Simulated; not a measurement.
# Al2H (doublet): one geometry, many settings at distance Al1–H3 = 1.737 Å

What do other methods and options give for Al2H (doublet) at this geometry, and how long do they take?

The runs use an electronic-structure code, Gaussian basis; the settings change from run to run.

22 further runs of the same task are left out: 17 that didn't finish, 5 set aside as unsound or not needed.

### 1 The system

The geometry derives from a PBE0/def2-TZVP stationary point (not a proven minimum). One bond is set to the value named and the two fragments are kept rigid.

3 atoms, charge 0, spin multiplicity 2.

Atoms are counted from 1 here; the program's logs count them from 0.

Bond lengths: Al1–Al2 2.677 Å, Al1–H3 1.737 Å. Angles: Al2–Al1–H3 180.0°.

### 2 MRCISD+Q(relaxed)(7,6)/def2-SVP

in.yaml

```yaml
crystal:
  periodic: [false, false, false]
  atoms:
    - {symbol: Al, position_ang: [0.000000, 0.000000, 0.313313]}
    - {symbol: Al, position_ang: [0.000000, 0.000000, -2.363625]}
    - {symbol: H, position_ang: [0.000000, 0.000000, 2.050313]}
basis:
  gaussian: {orbitals: def2-SVP, fitting: {mean_field: def2-universal-jkfit}}
magnetization: {spin_polarized: false, initial_magnetization: 1}
correlation: {method: fic_mrcisd_q_relaxed, electrons: valence, active_space: {window: {electrons: 7, orbitals: 6}}}
```

Command:

```console
> dft run in.yaml --threads 1 --pin off --events-out ev --progress --plain --max-ram 2393MiB
```

Standard output, cut to the lines that bear on the results:

```text
Functional definition: HF
  name "HF"
  cite "Fock, Z. Phys. 61, 126 (1930) doi:10.1007/BF01340294"
  parent pbe
[...]
274 factors; integrals over basis functions are off by at most 4.2e-1 eV
[...]
mean field -13175.05247262 eV, -484.1742479974 hartree, gradient 4.2e-6 eV, S^2 0.750000; 2 other end points of the search recorded, 0 dependent functions left out
reference -13175.05247262 eV, -484.1742479974 hartree; 14, 13 occupied and 27, 28 virtual orbitals, 274 factors
state -13175.92479239 eV, -484.2063051577 hartree
contracted CI cycle   1: correlation 0.00000000 eV, 0.0000000000 hartree, residual 9.11e0 eV
contracted CI cycle   2: correlation -2.23975581 eV, -0.0823095080 hartree, residual 2.33e0 eV
contracted CI cycle   3: correlation -2.40257483 eV, -0.0882929966 hartree, residual 1.07e0 eV
contracted CI cycle   4: correlation -2.43562565 eV, -0.0895075916 hartree, residual 5.06e-1 eV
contracted CI cycle   5: correlation -2.44422804 eV, -0.0898237239 hartree, residual 2.43e-1 eV
contracted CI cycle   6: correlation -2.44609180 eV, -0.0898922158 hartree, residual 1.30e-1 eV
contracted CI cycle   7: correlation -2.44664087 eV, -0.0899123936 hartree, residual 6.67e-2 eV
contracted CI cycle   8: correlation -2.44678247 eV, -0.0899175974 hartree, residual 3.32e-2 eV
contracted CI cycle   9: correlation -2.44681546 eV, -0.0899188096 hartree, residual 1.54e-2 eV
contracted CI cycle  10: correlation -2.44682241 eV, -0.0899190649 hartree, residual 7.51e-3 eV
[...]
state -13175.90013130 eV, -484.2053988794 hartree; corrected -13178.64044449 eV, -484.3061035318 hartree
state -13175.90013130 eV, -484.2053988794 hartree; corrected -13178.64044449 eV, -484.3061035318 hartree
state -13175.78058469 eV, -484.2010056226 hartree
contracted CI cycle   1: correlation 0.00000000 eV, 0.0000000000 hartree, residual 9.69e0 eV
contracted CI cycle   2: correlation -2.39612944 eV, -0.0880561326 hartree, residual 2.13e0 eV
contracted CI cycle   3: correlation -2.55083476 eV, -0.0937414484 hartree, residual 8.16e-1 eV
contracted CI cycle   4: correlation -2.57031973 eV, -0.0944575079 hartree, residual 3.81e-1 eV
contracted CI cycle   5: correlation -2.57537424 eV, -0.0946432576 hartree, residual 1.66e-1 eV
contracted CI cycle   6: correlation -2.57619695 eV, -0.0946734918 hartree, residual 7.19e-2 eV
contracted CI cycle   7: correlation -2.57635759 eV, -0.0946793951 hartree, residual 3.39e-2 eV
contracted CI cycle   8: correlation -2.57639430 eV, -0.0946807442 hartree, residual 1.54e-2 eV
contracted CI cycle   9: correlation -2.57640165 eV, -0.0946810143 hartree, residual 6.22e-3 eV
contracted CI cycle  10: correlation -2.57640301 eV, -0.0946810643 hartree, residual 2.69e-3 eV
contracted CI cycle  11: correlation -2.57640328 eV, -0.0946810743 hartree, residual 1.22e-3 eV
state -13175.78058469 eV, -484.2010056226 hartree; corrected -13178.61618566 eV, -484.3052120363 hartree
state -13175.90013130 eV, -484.2053988794 hartree; corrected -13178.64044449 eV, -484.3061035318 hartree
WARN: the results are in doubt because another end's mean lies 0.025 eV lower, and its corrected mean 0.024 eV higher
Total energy: -13178.64044449 eV, -484.3061035318 hartree
In doubt: another end's mean lies 0.025 eV lower, and its corrected mean 0.024 eV higher
```

It took 3.1 s on 1 thread of Arm Neoverse V1, shared host.

From the report: 148 determinants; active occupations 1.99, 1.97, 1.94, 1.00, 0.05, 0.04. Mind the lines of doubt at the end of the log.

### 3 MP2 on ROHF/STO-3G

in.yaml

```yaml
crystal:
  periodic: [false, false, false]
  atoms:
    - {symbol: Al, position_ang: [0.000000, 0.000000, 0.313313]}
    - {symbol: Al, position_ang: [0.000000, 0.000000, -2.363625]}
    - {symbol: H, position_ang: [0.000000, 0.000000, 2.050313]}
basis:
  gaussian: {orbitals: STO-3G}
magnetization: {spin_polarized: false, initial_magnetization: 1}
correlation: {method: mp2, electrons: all}
accuracy: high
scf: {lower_state_search: light}
output: {forces: true}
```

Same command.

Standard output, cut to the lines that bear on the results:

```text
Functional definition: HF
  name "HF"
  cite "Fock, Z. Phys. 61, 126 (1930) doi:10.1007/BF01340294"
  parent pbe
[...]
306 factors; integrals over basis functions are off by at most 2.3e-9 eV
[...]
mean field -13016.85691381 eV, -478.3606684398 hartree, gradient 3.4e-8 eV, S^2 0.750000; 7 other end points of the search recorded, 0 dependent functions left out
[...]
reference -13016.85691381 eV, -478.3606684398 hartree; 14, 13 occupied and 5, 6 virtual orbitals, 306 factors
second order -1.65700441 eV of doubles, -0.00292307 eV of singles
[...]
Total energy: -13018.51684129 eV, -478.4216696497 hartree
Atom 0 at     0.000000     0.000000     0.313313 Å, force    -0.000000     0.000000     0.936711 eV/Å
Atom 1 at     0.000000     0.000000    -2.363625 Å, force    -0.000000     0.000000     1.664222 eV/Å
Atom 2 at     0.000000     0.000000     2.050313 Å, force     0.000000    -0.000000    -2.600933 eV/Å
Dipole moment:    -0.000000    -0.000000    -0.275842 e Å
```

Wall time 0.45 s (1 thread of Arm Neoverse V1, shared host).

### 4 BCCD(T) on UHF/STO-3G

in.yaml

```yaml
crystal:
  periodic: [false, false, false]
  atoms:
    - {symbol: Al, position_ang: [0.000000, 0.000000, 0.313313]}
    - {symbol: Al, position_ang: [0.000000, 0.000000, -2.363625]}
    - {symbol: H, position_ang: [0.000000, 0.000000, 2.050313]}
basis:
  gaussian: {orbitals: STO-3G}
magnetization: {spin_polarized: true, initial_magnetization: 1}
correlation: {method: bccd_t, electrons: outside_noble_gas, diis_vectors: 4}
output: {forces: true}
```

Launched as before.

Standard output, cut to the lines that bear on the results:

```text
Functional definition: HF
  name "HF"
  cite "Fock, Z. Phys. 61, 126 (1930) doi:10.1007/BF01340294"
  parent pbe
[...]
196 factors; integrals over basis functions are off by at most 1.2e-4 eV
[...]
mean field -13016.86214397 eV, -478.3608606450 hartree, gradient 1.9e-6 eV, S^2 0.751039; 11 other end points of the search recorded, 0 dependent functions left out
determinant -13016.86214397 eV, -478.3608606450 hartree, with singles and doubles -13019.12361021 eV, -478.4439679963 hartree
determinant -13015.31098796 eV, -478.3038567129 hartree, with singles and doubles -13017.38745963 eV, -478.3801656392 hartree
determinant -13014.03206432 eV, -478.2568571360 hartree, with singles and doubles -13015.78400878 eV, -478.3212399073 hartree
determinant -13013.92675820 eV, -478.2529872076 hartree, with singles and doubles -13015.54763286 eV, -478.3125532527 hartree
[...]
10 core orbitals not correlated: weight in the atoms' cores, before any rotation towards them, 0.999 or more for the frozen orbitals, at most 0.000 for the correlated occupied ones
reference -13016.86214397 eV, -478.3608606450 hartree; 4, 3 occupied and 5, 6 virtual orbitals, 196 factors
second order -1.29598002 eV of doubles, -0.00000000 eV of singles
cycle   1  -2.29076412 eV  change   -2.9e-2 eV  update   5.2e-2
[...]
cycle  20  -2.22058830 eV  change    2.1e-7 eV  update   1.8e-7
perturbative correction -0.07469394 eV, -0.0027449515 hartree
[...]
Total energy: -13019.15742621 eV, -478.4452107112 hartree
Atom 0 at     0.000000     0.000000     0.313313 Å, force    -0.000000     0.000000     0.597865 eV/Å
Atom 1 at     0.000000     0.000000    -2.363625 Å, force    -0.000000     0.000000     1.782372 eV/Å
Atom 2 at     0.000000     0.000000     2.050313 Å, force    -0.000000     0.000000    -2.380237 eV/Å
Dipole moment:     0.000000    -0.000000    -0.395270 e Å
```

Run time: 0.78 s. Hardware: 1 thread of Arm Neoverse V1, shared host.

From the report: ⟨S²⟩ of the determinant 0.751 (pure doublet: 0.75); correlation -2.2953 eV; largest double amplitude 0.14.

### 5 CASCI(7,5)/6-31G

in.yaml

```yaml
crystal:
  periodic: [false, false, false]
  atoms:
    - {symbol: Al, position_ang: [0.000000, 0.000000, 0.313313]}
    - {symbol: Al, position_ang: [0.000000, 0.000000, -2.363625]}
    - {symbol: H, position_ang: [0.000000, 0.000000, 2.050313]}
basis:
  gaussian: {orbitals: 6-31G}
magnetization: {spin_polarized: false, initial_magnetization: 1}
correlation: {active_space: {window: {electrons: 7, orbitals: 5}, fixed_orbitals: true}}
output: {forces: true}
```

Same command.

Standard output, cut to the lines that bear on the results:

```text
Functional definition: HF
  name "HF"
  cite "Fock, Z. Phys. 61, 126 (1930) doi:10.1007/BF01340294"
  parent pbe
[...]
308 factors; integrals over basis functions are off by at most 1.4e-4 eV
[...]
mean field -13178.23680238 eV, -484.2912699576 hartree, gradient 2.8e-6 eV, S^2 0.750000; 4 other end points of the search recorded, 0 dependent functions left out
reference -13178.23680238 eV, -484.2912699576 hartree; 14, 13 occupied and 14, 15 virtual orbitals, 308 factors
state -13178.31784544 eV, -484.2942482352 hartree
[...]
Total energy: -13178.31784544 eV, -484.2942482352 hartree
Atom 0 at     0.000000     0.000000     0.313313 Å, force    -0.000000     0.000000     1.434724 eV/Å
Atom 1 at     0.000000     0.000000    -2.363625 Å, force    -0.000000    -0.000000    -0.328732 eV/Å
Atom 2 at     0.000000     0.000000     2.050313 Å, force    -0.000000    -0.000000    -1.105993 eV/Å
Dipole moment:    -0.000000     0.000000    -0.097966 e Å
```

It took 0.36 s on 1 thread of Arm Neoverse V1, shared host.

From the report: 13 determinants; active occupations 2.00, 2.00, 1.99, 1.00, 0.01.

### 6 CCSD on ROHF/6-31++G**

in.yaml, as its differences from that of step 5:

```diff
@@ -7,5 +7,6 @@
 basis:
-  gaussian: {orbitals: 6-31G}
+  gaussian: {orbitals: "6-31++G**"}
 magnetization: {spin_polarized: false, initial_magnetization: 1}
-correlation: {active_space: {window: {electrons: 7, orbitals: 5}, fixed_orbitals: true}}
+correlation: {method: ccsd, electrons: outside_noble_gas}
+scf: {omitted_lower_state_checks: [cluster_reference]}
 output: {forces: true}
```

Launched as before.

Standard output, cut to the lines that bear on the results:

```text
Functional definition: HF
  name "HF"
  cite "Fock, Z. Phys. 61, 126 (1930) doi:10.1007/BF01340294"
  parent pbe
[...]
419 factors; integrals over basis functions are off by at most 1.7e-3 eV
[...]
mean field -13178.69507832 eV, -484.3081112879 hartree, gradient 2.1e-6 eV, S^2 0.750000; 4 other end points of the search recorded, 0 dependent functions left out
10 core orbitals not correlated: weight in the atoms' cores, before any rotation towards them, 1.000 or more for the frozen orbitals, at most 0.000 for the correlated occupied ones
reference -13178.69507832 eV, -484.3081112879 hartree; 4, 3 occupied and 38, 39 virtual orbitals, 419 factors
second order -2.50173391 eV of doubles, -0.02362706 eV of singles
cycle   1  -3.07156539 eV  change   -5.5e-1 eV  update   8.4e-2
[...]
cycle  15  -3.36665626 eV  change    4.6e-7 eV  update   3.5e-7
[...]
Total energy: -13182.06173458 eV, -484.4318336236 hartree
Atom 0 at     0.000000     0.000000     0.313313 Å, force    -0.000000    -0.000000     1.172927 eV/Å
Atom 1 at     0.000000     0.000000    -2.363625 Å, force     0.000000     0.000000    -0.000156 eV/Å
Atom 2 at     0.000000     0.000000     2.050313 Å, force     0.000000     0.000000    -1.172771 eV/Å
Dipole moment:     0.000000     0.000000    -0.098084 e Å
Checks for a lower state left out: cluster_reference
```

Wall time 2.2 s (1 thread of Arm Neoverse V1, shared host).

From the report: correlation -3.3667 eV; T1 0.024; largest double amplitude 0.06.

### 7 CCSD(T) on ROHF/aug-cc-pVDZ

in.yaml

```yaml
crystal:
  periodic: [false, false, false]
  atoms:
    - {symbol: Al, position_ang: [0.000000, 0.000000, 0.313313]}
    - {symbol: Al, position_ang: [0.000000, 0.000000, -2.363625]}
    - {symbol: H, position_ang: [0.000000, 0.000000, 2.050313]}
basis:
  gaussian: {orbitals: aug-cc-pVDZ}
magnetization: {spin_polarized: false, initial_magnetization: 1}
correlation: {method: ccsd_t, electrons: outside_noble_gas, diis_vectors: 4}
output: {forces: true}
```

Launched as before.

Standard output, cut to the lines that bear on the results:

```text
Functional definition: HF
  name "HF"
  cite "Fock, Z. Phys. 61, 126 (1930) doi:10.1007/BF01340294"
  parent pbe
[...]
629 factors; integrals over basis functions are off by at most 5.4e-4 eV
[...]
mean field -13179.59949416 eV, -484.3413479571 hartree, gradient 2.7e-6 eV, S^2 0.750000; 6 other end points of the search recorded, 0 dependent functions left out
[...]
determinant -13179.59949416 eV, -484.3413479571 hartree, with singles and doubles -13183.28723372 eV, -484.4768698863 hartree
determinant -13177.54991394 eV, -484.2660272730 hartree, with singles and doubles -13181.46617414 eV, -484.4099471811 hartree
determinant -13177.15906618 eV, -484.2516638829 hartree, with singles and doubles -13181.12203823 eV, -484.3973004194 hartree
10 core orbitals not correlated: weight in the atoms' cores, before any rotation towards them, 1.000 or more for the frozen orbitals, at most 0.000 for the correlated occupied ones
reference -13179.59949416 eV, -484.3413479571 hartree; 4, 3 occupied and 49, 50 virtual orbitals, 629 factors
second order -2.71296728 eV of doubles, -0.03435360 eV of singles
cycle   1  -3.66089303 eV  change   -5.8e-2 eV  update   2.0e-2
[...]
cycle  15  -3.66820549 eV  change   -3.9e-7 eV  update   5.7e-7
perturbative correction -0.14286837 eV, -0.0052503159 hartree
[...]
Total energy: -13183.41056803 eV, -484.4814023385 hartree
Atom 0 at     0.000000     0.000000     0.313313 Å, force    -0.000000    -0.000000     1.180543 eV/Å
Atom 1 at     0.000000     0.000000    -2.363625 Å, force    -0.000000     0.000000    -0.208188 eV/Å
Atom 2 at     0.000000     0.000000     2.050313 Å, force    -0.000000    -0.000000    -0.972355 eV/Å
Dipole moment:     0.000000    -0.000000    -0.057942 e Å
```

It took 9 s on 1 thread of Arm Neoverse V1, shared host; peak memory 0.25 GiB.

From the report: correlation -3.8111 eV; T1 0.025; largest double amplitude 0.06.

### 8 The runs in one table

Where basis and cores are those of an earlier FCI/6-31G run (-13180.6007 eV), and the state is the same kind, the miss against it is given. † marks a result that the program doubts.

```
                            level         correlated  functions  energy (eV)  from FCI (meV)    time
MRCISD+Q(relaxed)(7,6)/def2-SVP †            valence         41  -13178.6404                   3.1 s
               MP2 on ROHF/STO-3G                all         19  -13018.5168                  0.45 s
            BCCD(T) on UHF/STO-3G  outside noble gas         19  -13019.1574                  0.78 s
                 CASCI(7,5)/6-31G                            28  -13178.3178          2282.8  0.36 s
           CCSD on ROHF/6-31++G**  outside noble gas         52  -13182.0617                   2.2 s
      CCSD(T) on ROHF/aug-cc-pVDZ  outside noble gas         63  -13183.4106                     9 s
```

### 9 Summary of results

| quantity | value |
| --- | --- |
| runs | 6 |
| quickest | CASCI(7,5)/6-31G, 0.36 s |
| slowest | CCSD(T) on ROHF/aug-cc-pVDZ, 9 s |

**Reading.** Total energies in different bases, with other cores or another treatment of relativity can't be set against each other. CCSD(T) on ROHF/aug-cc-pVDZ took 25 times as long as CASCI(7,5)/6-31G; the jobs differ in more than the method. Hartree-Fock, CASSCF and CASCI lack dynamic correlation by design.
